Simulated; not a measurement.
Diatomic Cl₂, closed-shell singlet (the spin of the measured ground state).

Constants: fifth-degree fit in 1/R to seven points, most abundant isotopes. In def2 and cc sets the state is the lowest found near the PBE0 minimum, followed along R. The singlet is held restricted.

Correlated levels freeze the cores. CBS(a, b) extrapolates the correlation energy as X⁻³ and adds the Hartree–Fock energy of set b.

Programs: an electronic-structure code (Gaussian basis) for Hartree–Fock, density functionals and correlated methods.

Quantity: ω_e, from seven points a level.

Costs are ratios of core time to PBE/def2-TZVPP (roughly 7 s), for whole runs (searches for the state included, and forces where a run took them) on one shared machine, so rough; each error counts from the measured 559.75 cm⁻¹ [Irikura, J. Phys. Chem. Ref. Data 36, 389 (2007)].

A star marks coupled-cluster runs past 200 virtual orbitals, where the program's memory plan changes under this machine's limit, so their costs aren't comparable with smaller runs.

| level | basis functions | cost |
|---|---|---|
| PBE/def2-TZVPP | 84 | ×1 |
| BHLYP/def2-TZVPP | 84 | ×1 |
| PBE0/def2-TZVPP | 84 | ×1 |
| B3LYP/def2-TZVPP | 84 | ×1 |
| wB97X-V/def2-TZVPP | 84 | ×2 |
| CCSD(T)/def2-TZVPP | 84 | ×3 |
| CCSD(T)/aug-cc-pV(T+d)Z | 110 | ×6 |
| CCSD(T)/def2-QZVPP | 140 | ×10 |
| CCSD(T)/CBS(def2-TZVPP, def2-QZVPP) | - | ×10 |
| CCSD(T)/aug-cc-pV(Q+d)Z | 178 | ×20 |
| CCSD(T)/aug-cc-pV(5+d)Z | 272 | ×90* |
| CCSD(T)/CBS(aug-cc-pV(Q+d)Z, aug-cc-pV(5+d)Z) | - | ×100* |

Q: What does the step from CCSD(T)/aug-cc-pV(T+d)Z to CCSD(T)/aug-cc-pV(Q+d)Z cost and buy?

A: 110 to 178 functions, cost ×4 (rough); the error goes from -14 to -3 cm⁻¹.

Each error (cm⁻¹): PBE/def2-TZVPP -19; BHLYP/def2-TZVPP 22; PBE0/def2-TZVPP 19; B3LYP/def2-TZVPP -19; wB97X-V/def2-TZVPP 33; CCSD(T)/def2-TZVPP -14; CCSD(T)/aug-cc-pV(T+d)Z -14; CCSD(T)/def2-QZVPP -2; CCSD(T)/CBS(def2-TZVPP, def2-QZVPP) 4; CCSD(T)/aug-cc-pV(Q+d)Z -3; CCSD(T)/aug-cc-pV(5+d)Z 1; CCSD(T)/CBS(aug-cc-pV(Q+d)Z, aug-cc-pV(5+d)Z) 5.

The program is an electronic-structure code.
